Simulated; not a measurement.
**BH3 (singlet): trial inputs and their diagnosis at distance B1–H2 = 2.642 Å**

3 inputs are run for BH3 (singlet) as typed; the log has to tell whether the result can be used and what must change.

The runs use an electronic-structure code, Gaussian basis; the settings change from run to run.

18 further runs of the same task are left out: 4 for a known fault of the program, 10 that didn't finish, 4 set aside as unsound or not needed.

## Step 1: The system

The geometry derives from a PBE0/def2-TZVP stationary point (not a proven minimum). One bond is set to the value named and the two fragments are kept rigid.

4 atoms, charge 0, spin multiplicity 1.

Atoms are counted from 1 here; the program's logs count them from 0.

Bond lengths: B1–H3 1.193 Å, B1–H4 1.193 Å. Angles: H3–B1–H4 120.0°.

Coordinates:

```
atom     x (Å)     y (Å)     z (Å)
  B1  -0.10553  -0.00129   0.00002
  H2   2.53628   0.03094  -0.00055
  H3  -0.71482   1.02493  -0.00281
  H4  -0.68961  -1.04206   0.00312
```

## Step 2: Input 1

The input, in.yaml:

```yaml
crystal:
  periodic: [false, false, false]
  atoms:
    - {symbol: B, position_ang: [-0.105526, -0.001287, 0.000023]}
    - {symbol: H, position_ang: [2.536278, 0.030936, -0.000548]}
    - {symbol: H, position_ang: [-0.714820, 1.024925, -0.002814]}
    - {symbol: H, position_ang: [-0.689607, -1.042056, 0.003118]}
basis:
  gaussian: {orbitals: "6-31++G**"}
correlation: {active_space: {window: {electrons: 2, orbitals: 2}, states: [{multiplicity: 1, irrep: 12, weights: [1]}]}}
scf: {omitted_lower_state_checks: [cluster_reference]}
```

On the command line:

```console
$ dft run in.yaml --threads 1 --pin off --events-out ev --progress --plain --max-ram 2393MiB
```

Output:

```text
Functional definition: HF
  name "HF"
  cite "Fock, Z. Phys. 61, 126 (1930) doi:10.1007/BF01340294"
  parent pbe
  exchange = exact_x
  correlation = 0
these checks for a lower state are left out or cut short: cluster_reference
the irreps are read with x along [0.000, 0.003, 1.000], y along [-0.012, 1.000, -0.003] and z along [-1.000, -0.012, 0.000] of the geometry given
605 factors; integrals over basis functions are off by at most 1.9e-7 eV
mean field evaluation 1: about -712.2589 eV, gradient 1.1e1 eV
mean field evaluation 2: about -712.2574 eV, gradient 1.1e1 eV
mean field evaluation 4: about -713.0278 eV, gradient 1.3e0 eV
mean field evaluation 8: about -713.0388 eV, gradient 2.4e-4 eV
mean field evaluation 16: about -713.0388 eV, gradient 1.2e-1 eV
mean field -713.03883179 eV, -26.2036937532 hartree, gradient 7.3e-7 eV, S^2 0.000000; 2 other end points of the search recorded, 0 dependent functions left out
reference -713.03883179 eV, -26.2036937532 hartree; 4, 4 occupied and 33, 33 virtual orbitals, 605 factors
Error: the irrep 12 is not accepted for these orbitals, which take A1, B1, B2, A2, or 1 to 4
```

Run time: 0.15 s. Hardware: 1 thread of Intel Xeon 6975P-C, shared host.

**Diagnosis.** The run stopped with an error. The symmetry label isn't in the molecule's group. To mend it, name an irrep that the log lists.

## Step 3: Input 2

The input, in.yaml:

```yaml
crystal:
  periodic: [false, false, false]
  atoms:
    - {symbol: B, position_ang: [-0.105526, -0.001287, 0.000023]}
    - {symbol: H, position_ang: [2.536278, 0.030936, -0.000548]}
    - {symbol: H, position_ang: [-0.714820, 1.024925, -0.002814]}
    - {symbol: H, position_ang: [-0.689607, -1.042056, 0.003118]}
basis:
  gaussian: {orbitals: cc-pVDZ}
correlation: {active_space: {window: {electrons: 2, orbitals: 2}, states: [{multiplicity: 1, irrep: E1u, weights: [1]}]}}
scf: {lower_state_search: off}
```

Same command.

Output:

```text
Functional definition: HF
  name "HF"
  cite "Fock, Z. Phys. 61, 126 (1930) doi:10.1007/BF01340294"
  parent pbe
  exchange = exact_x
  correlation = 0
these checks for a lower state are left out or cut short: stability, starts, cluster_reference, orbital_swaps, neighbouring_geometries, increment
the irreps are read with x along [0.000, 0.003, 1.000], y along [-0.012, 1.000, -0.003] and z along [-1.000, -0.012, 0.000] of the geometry given
508 factors; integrals over basis functions are off by at most 1.4e-7 eV
mean field evaluation 1: about -711.8707 eV, gradient 1.3e1 eV
mean field evaluation 2: about -711.8701 eV, gradient 1.3e1 eV
mean field evaluation 4: about -712.9557 eV, gradient 1.4e0 eV
mean field evaluation 8: about -712.9691 eV, gradient 1.5e-4 eV
mean field -712.96906066 eV, -26.2011297113 hartree, gradient 9.0e-7 eV, S^2 0.000000; 0 other end points of the search recorded, 0 dependent functions left out
reference -712.96906066 eV, -26.2011297113 hartree; 4, 4 occupied and 25, 25 virtual orbitals, 508 factors
Error: the irrep E1u is not accepted for these orbitals, which take A1, B1, B2, A2, or 1 to 4
```

Wall time 0.09 s (1 thread of Intel Xeon 6975P-C, shared host).

**Diagnosis.** The run stopped with an error. The symmetry label isn't in the molecule's group. Fix: name an irrep that the log lists.

## Step 4: Input 3

The input, in.yaml:

```yaml
crystal:
  periodic: [false, false, false]
  atoms:
    - {symbol: B, position_ang: [-0.055844, -0.000681, 0.000012]}
    - {symbol: H, position_ang: [1.342198, 0.016371, -0.000290]}
    - {symbol: H, position_ang: [-0.378283, 0.542390, -0.001489]}
    - {symbol: H, position_ang: [-0.364940, -0.551456, 0.001650]}
basis:
  gaussian: {orbitals: cc-pVDZ}
correlation: {method: fic_mrcisd_q, electrons: outside_noble_gas, active_space: {window: {electrons: 4, orbitals: 4}, states: [{multiplicity: 1, weights: [1, 0.5]}]}}
accuracy: high
```

The command is unchanged.

Output (excerpt; [...] marks lines left out):

```text
Functional definition: HF
  name "HF"
  cite "Fock, Z. Phys. 61, 126 (1930) doi:10.1007/BF01340294"
  parent pbe
[...]
585 factors; integrals over basis functions are off by at most 2.8e-9 eV
[...]
mean field -692.51871252 eV, -25.4495932792 hartree, gradient 4.1e-8 eV, S^2 0.000000; 0 other end points of the search recorded, 0 dependent functions left out
reference -692.51871252 eV, -25.4495932792 hartree; 4, 4 occupied and 25, 25 virtual orbitals, 585 factors
state -693.09146999 eV, -25.4706417280 hartree
state -687.47109033 eV, -25.2640965848 hartree
contracted CI cycle   1: correlation 0.00000000 eV, 0.0000000000 hartree, residual 1.48e1 eV
contracted CI cycle   2: correlation -2.44062407 eV, -0.0896912802 hartree, residual 2.09e0 eV
contracted CI cycle   3: correlation -2.49824905 eV, -0.0918089592 hartree, residual 5.00e-1 eV
[...]
contracted CI cycle   4: correlation -2.46055454 eV, -0.0904237116 hartree, residual 1.45e-1 eV
contracted CI cycle   5: correlation -2.46092298 eV, -0.0904372513 hartree, residual 5.02e-2 eV
contracted CI cycle   6: correlation -2.46096993 eV, -0.0904389767 hartree, residual 1.73e-2 eV
contracted CI cycle   7: correlation -2.46097463 eV, -0.0904391495 hartree, residual 4.73e-3 eV
contracted CI cycle   8: correlation -2.46097495 eV, -0.0904391612 hartree, residual 1.14e-3 eV
contracted CI cycle   9: correlation -2.46097497 eV, -0.0904391619 hartree, residual 2.74e-4 eV
contracted CI cycle  10: correlation -2.46097497 eV, -0.0904391619 hartree, residual 6.92e-5 eV
contracted CI cycle  11: correlation -2.46097497 eV, -0.0904391619 hartree, residual 1.64e-5 eV
contracted CI cycle  12: correlation -2.46097497 eV, -0.0904391619 hartree, residual 3.87e-6 eV
state -687.47109033 eV, -25.2640965848 hartree; corrected -690.02984053 eV, -25.3581289206 hartree
Total energy: -693.79946835 eV, -25.4966601877 hartree
```

Wall time 0.45 s (1 thread of Intel Xeon 6975P-C, shared host).

What is wrong: The run converged, which proves nothing about the input. The coordinates are scaled by the bohr-ångström factor. The shortest distance is 0.63 Å, against 1.19 Å in the geometry of step 1. Its energy belongs to another geometry. Fix: restore the coordinates in ångström.

## Step 5: Summary

```
input                  level                ended                                                   cause    time
    1  CASSCF(2,2)/6-31++G**  stopped by an error        the symmetry label isn't in the molecule's group  0.15 s
    2    CASSCF(2,2)/cc-pVDZ  stopped by an error        the symmetry label isn't in the molecule's group  0.09 s
    3  MRCISD+Q(4,4)/cc-pVDZ            converged  the coordinates are scaled by the bohr-ångström factor  0.45 s
```

2 stopped by an error, 1 converged. The input that converges on a wrong geometry or spin is the dangerous one: no error points at it, so geometry and ⟨S²⟩ have to be checked.
